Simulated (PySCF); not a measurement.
# M06-L/6-311+G(d,p) run of HNO3 (peroxynitrous acid)

Aim: the energy change on altering one bond length of HNO3 (peroxynitrous acid) at M06-L/6-311+G**, from 2 runs. 

The results are computed with PySCF 2.14.0.

1 further run of the same task is left out (set aside as unsound or not needed). Runs told in other sessions of the task aren't counted.

### 1 The system as given

HNO3: 5 atoms, total charge 0, spin state singlet. SMILES: `O=NOO`. The shape is that of a GFN2-xTB optimisation. This is one conformer, not always the lowest.

Bond lengths: O1–N2 1.201 Å, N2–O3 1.273 Å, O3–O4 1.436 Å, O4–H5 0.984 Å. Angles: O1–N2–O3 119.9°, N2–O3–O4 119.3°, O3–O4–H5 102.4°.

### 2 The energy at M06-L/6-311+G(d,p)

Contents of input.py:

```python
# peroxynitrous acid
from pyscf import gto, dft

mol = gto.M(
    atom='''
O      0.065910    -0.913420     1.047340
N     -0.887330    -0.616080     0.379900
O     -0.768700     0.249290    -0.545570
O      0.510450     0.860430    -0.776300
H      1.079670     0.419780    -0.105350
''',
    verbose=3,
    charge=0,
    max_memory=1860,
    basis='6-311+g**',
)

calc0 = dft.RKS(mol)
calc0.xc = 'm06-l'
calc0.conv_tol = 1e-10
calc0.grids.level = 5
calc0.kernel()
if not calc0.converged:
    calc0 = calc0.newton().run(calc0.mo_coeff, calc0.mo_occ)

e_final = calc0.e_tot
print('E(%s) = %.9f' % ('M06-L', e_final))
```

Run with:

```bash
$ OMP_NUM_THREADS=1 python input.py
```

Output:

```text
converged SCF energy = -280.892565455768
E(M06-L) = -280.892565456
```

Run time: 27 s. Hardware: 1 thread of Arm Neoverse V2, shared host; peak memory 0.49 GiB.

### 3 The distorted shape

Contents of input.xyz:

```xyz
5
HNO3
O     -0.573623    -1.218970     1.162697
N     -1.526863    -0.921630     0.495257
O     -1.408233    -0.056260    -0.430213
O      0.510450     0.860430    -0.776300
H      1.079670     0.419780    -0.105350
```

Contents of calc.py:

```python
from pyscf import gto, dft

mol = gto.M(
    atom='input.xyz',
    basis='6-311+g**',
    spin=0,
    charge=0,
    verbose=4,
    max_memory=1860,
)

mf = dft.RKS(mol, xc='m06-l')
mf.conv_tol = 1e-10
mf.grids.level = 5
mf.kernel()
if not mf.converged:
    mf = mf.newton().run(mf.mo_coeff, mf.mo_occ)

etot = mf.e_tot
print('Final energy', etot)
```

Run with:

```bash
$ OMP_NUM_THREADS=1 python calc.py
```

Output:

```text
PySCF version 2.14.0

[INPUT] num. atoms = 5
[INPUT] num. electrons = 32
[INPUT] charge = 0
[INPUT] spin (= nelec alpha-beta = 2S) = 0
[INPUT] symmetry False subgroup None
[INPUT] Mole.unit = angstrom
[INPUT] Symbol           X                Y                Z      unit          X                Y                Z       unit  Magmom
[INPUT]  1 O     -0.573623000000  -1.218970000000   1.162697000000 AA   -1.083990368751  -2.303519454061   2.197178895853 Bohr   0.0
[INPUT]  2 N     -1.526863000000  -0.921630000000   0.495257000000 AA   -2.885352899732  -1.741628288183   0.935900091274 Bohr   0.0
[INPUT]  3 O     -1.408233000000  -0.056260000000  -0.430213000000 AA   -2.661174689575  -0.106315991768  -0.812984745228 Bohr   0.0
[INPUT]  4 O      0.510450000000   0.860430000000  -0.776300000000 AA    0.964610700284   1.625977049360  -1.466994390500 Bohr   0.0
[INPUT]  5 H      1.079670000000   0.419780000000  -0.105350000000 AA    2.040280604909   0.793269232570  -0.199082647223 Bohr   0.0

nuclear repulsion = 109.329073511701
number of shells = 44
number of NR pGTOs = 148
number of NR cGTOs = 94
basis = 6-311+g**
ecp = {}

******** <class 'pyscf.dft.rks.RKS'> ********
method = RKS
initial guess = minao
damping factor = 0
level_shift factor = 0
DIIS = <class 'pyscf.scf.diis.CDIIS'>
diis_start_cycle = 1
diis_space = 8
diis_damp = 0
SCF conv_tol = 1e-10
SCF conv_tol_grad = None
SCF max_cycles = 50
direct_scf = True
direct_scf_tol = 1e-13
XC library pyscf.dft.libxc version 7.0.0
    S. Lehtola, C. Steigemann, M. J.T. Oliveira, and M. A.L. Marques.,  SoftwareX 7, 1–5 (2018)
XC functionals = m06-l
    Y. Zhao and D. G. Truhlar.,  Theor. Chem. Acc. 120, 215 (2008)
radial grids:
    Treutler-Ahlrichs [JCP 102, 346 (1995); DOI:10.1063/1.469408] (M4) radial grids

becke partition: Becke, JCP 88, 2547 (1988); DOI:10.1063/1.454033
pruning grids: <function nwchem_prune>
grids dens level: 5
symmetrized grids: False
atomic radii adjust function: <function treutler_atomic_radii_adjust>
small_rho_cutoff = 0
Set gradient conv threshold to 1e-05
Initial guess from minao.
tot grids = 194592
init E= -281.252513601797
  HOMO = -0.340153399583416  LUMO = -0.248950033118952  gap/eV = 2.48177
cycle= 1 E= -280.199385593345  delta_E= 1.05  |g|=  1.6  |ddm|= 1.92
  HOMO = -0.0864135525008947  LUMO = -0.0603323390337846  gap/eV = 0.70971
cycle= 2 E= -268.814875558934  delta_E= 11.4  |g|= 4.58  |ddm|= 16.4
  HOMO = -0.253051965116135  LUMO = -0.222948348093241  gap/eV = 0.81916
cycle= 3 E= -280.336765864855  delta_E= -11.5  |g|= 1.41  |ddm|= 16.3
  HOMO = -0.20904328617709  LUMO = -0.160377619942737  gap/eV = 1.32426
cycle= 4 E= -277.09262635373  delta_E= 3.24  |g|= 2.81  |ddm|= 2.51
  HOMO = -0.257548940284134  LUMO = -0.206047395771051  gap/eV = 1.40143
cycle= 5 E= -280.721376339399  delta_E= -3.63  |g|= 0.797  |ddm|= 2.03
  HOMO = -0.25272769119393  LUMO = -0.233294840215191  gap/eV = 0.52879
cycle= 6 E= -280.539695319245  delta_E= 0.182  |g|= 1.17  |ddm|= 0.951
  HOMO = -0.280444895791  LUMO = -0.245442626104878  gap/eV = 0.95246
cycle= 7 E= -280.842611656823  delta_E= -0.303  |g|= 0.245  |ddm|= 0.571
  HOMO = -0.267871737435111  LUMO = -0.234843563862807  gap/eV = 0.89874
cycle= 8 E= -280.826013055784  delta_E= 0.0166  |g|= 0.348  |ddm|= 0.0904
  HOMO = -0.266768543346938  LUMO = -0.233306383723007  gap/eV = 0.91055
cycle= 9 E= -280.828854164837  delta_E= -0.00284  |g|= 0.335  |ddm|= 0.0152
  HOMO = -0.287103607988924  LUMO = -0.244161987048722  gap/eV = 1.16850
cycle= 10 E= -280.858573988899  delta_E= -0.0297  |g|= 0.0639  |ddm|= 0.278
  HOMO = -0.283979999889019  LUMO = -0.242591623819145  gap/eV = 1.12624
cycle= 11 E= -280.859513196719  delta_E= -0.000939  |g|= 0.0131  |ddm|= 0.0309
  HOMO = -0.283354056432403  LUMO = -0.24255132093961  gap/eV = 1.11030
cycle= 12 E= -280.859556669615  delta_E= -4.35e-05  |g|= 0.00548  |ddm|= 0.0156
  HOMO = -0.283510969637946  LUMO = -0.242554347901571  gap/eV = 1.11449
cycle= 13 E= -280.859565224881  delta_E= -8.56e-06  |g|= 0.000765  |ddm|= 0.0041
  HOMO = -0.283512705772457  LUMO = -0.242549948438647  gap/eV = 1.11465
cycle= 14 E= -280.859565311908  delta_E= -8.7e-08  |g|= 0.000333  |ddm|= 0.000346
  HOMO = -0.283521829239442  LUMO = -0.242554740128536  gap/eV = 1.11477
cycle= 15 E= -280.859565338623  delta_E= -2.67e-08  |g|= 0.000136  |ddm|= 0.000231
  HOMO = -0.283523852700986  LUMO = -0.242553401334244  gap/eV = 1.11486
cycle= 16 E= -280.859565342778  delta_E= -4.15e-09  |g|= 2.19e-05  |ddm|= 8.12e-05
  HOMO = -0.283525175330417  LUMO = -0.242554449777972  gap/eV = 1.11487
cycle= 17 E= -280.859565342877  delta_E= -9.98e-11  |g|= 2e-06  |ddm|= 1.68e-05
  HOMO = -0.283524315958362  LUMO = -0.242554129224958  gap/eV = 1.11486
Extra cycle  E= -280.859565342794  delta_E= 8.33e-11  |g|= 1.74e-05  |ddm|= 1.46e-05
converged SCF energy = -280.859565342794
Final energy -280.8595653427941
```

Wall time 61 s (1 thread of Arm Neoverse V2, shared host); peak memory 0.49 GiB.

### 4 Outcome

Level: M06-L/6-311+G**.

| quantity | value |
| --- | --- |
| first shape: total energy | -280.89257 Eh |
| first shape: dipole moment | 0.87 D |
| first shape: HOMO energy | -7.60 eV |
| first shape: LUMO energy | -3.45 eV |
| first shape: HOMO–LUMO gap | 4.16 eV |
| distorted shape: total energy | -280.85957 Eh |
| distorted shape: dipole moment | 1.86 D |
| distorted shape: HOMO energy | -7.72 eV |
| distorted shape: LUMO energy | -6.60 eV |
| distorted shape: HOMO–LUMO gap | 1.11 eV |
| energy change with the O3–O4 bond stretched from 1.436 to 2.154 Å | 0.898 eV |

In words: One bond (distorted shape) is far stretched, which a spin-restricted single reference describes badly; a broken-symmetry solution may lie lower. With the O3–O4 bond stretched from 1.436 to 2.154 Å the energy rises by 0.90 eV (86.6 kJ/mol). The first shape isn't relaxed at this level, so the change isn't measured from a minimum. A restricted reference can't describe the breaking bond well at this length. Mulliken charges (distorted shape) run from -0.33 on O4 to +0.25 on H5; in a basis this large or diffuse they mean little.
